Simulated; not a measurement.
Sb$_{3}$Rh:
```yaml
crystal:
  lattice:
    - [-4.62391, 4.62391, 4.62391]
    - [4.62391, -4.62391, 4.62391]
    - [4.62391, 4.62391, -4.62391]
  atoms:
    - { symbol: Rh, position: [0.50000, 0.50000, 0.50000] }
    - { symbol: Rh, position: [0.00000, 0.00000, 0.50000] }
    - { symbol: Rh, position: [0.50000, 0.00000, 0.00000] }
    - { symbol: Rh, position: [0.00000, 0.50000, 0.00000] }
    - { symbol: Sb, position: [0.49463, 0.15505, 0.33958] }
    - { symbol: Sb, position: [0.81547, 0.15505, 0.66042] }
    - { symbol: Sb, position: [0.50537, 0.84495, 0.66042] }
    - { symbol: Sb, position: [0.18453, 0.84495, 0.33958] }
    - { symbol: Sb, position: [0.33958, 0.49463, 0.15505] }
    - { symbol: Sb, position: [0.66042, 0.81547, 0.15505] }
    - { symbol: Sb, position: [0.66042, 0.50537, 0.84495] }
    - { symbol: Sb, position: [0.33958, 0.18453, 0.84495] }
    - { symbol: Sb, position: [0.15505, 0.33958, 0.49463] }
    - { symbol: Sb, position: [0.15505, 0.66042, 0.81547] }
    - { symbol: Sb, position: [0.84495, 0.66042, 0.50537] }
    - { symbol: Sb, position: [0.84495, 0.33958, 0.18453] }
```

Relaxed with PBEsol. Special points in fractions of this cell's reciprocal vectors: Γ (0.000, 0.000, 0.000); H (0.500, -0.500, 0.500); N (0.000, 0.000, 0.500); P (0.250, 0.250, 0.250).

Question: List the band energies nearest the Fermi level at these points for PBEsol with spin–orbit coupling in a plane-wave PAW code.

Answer: In eV from the Fermi level; about four levels below and three above (degenerate sets whole), none deeper than 8.9 eV; points with the same levels are listed once.

```json
[
 {"k": "Γ", "below": "-1.12 -1.12 -1.12 -1.12", "above": "0.00 0.00 0.00 0.00"},
 {"k": "H", "below": "-1.68 -1.68 -1.68 -1.68", "above": "0.28 0.28 0.39 0.39 0.39 0.39"},
 {"k": "N", "below": "-0.94 -0.94 -0.88 -0.88", "above": "0.56 0.56 0.61 0.61"},
 {"k": "P", "below": "-1.12 -1.12 -1.12 -1.12 -0.66 -0.66", "above": "0.46 0.46 1.15 1.15 1.15 1.15"}
]
```

Space group Im-3. The workflow started from an entry of the Crystallography Open Database (COD). Whether it is the stable phase at ambient conditions was not checked. Symmetry was held in the PBEsol relaxation; its stability against distortions is not shown here. No spin polarisation was allowed. The measured gap is 0.80 eV (temperature not stated; as given in Sangtae Kim, Miso Lee, Changho Hong et al., Scientific Data (2020), doi:10.1038/s41597-020-00723-8), which this level misses. The Fermi level of a semimetal is unsure by some 0.05 eV on such meshes.

Potentials: the later of the program's two PAW sets.
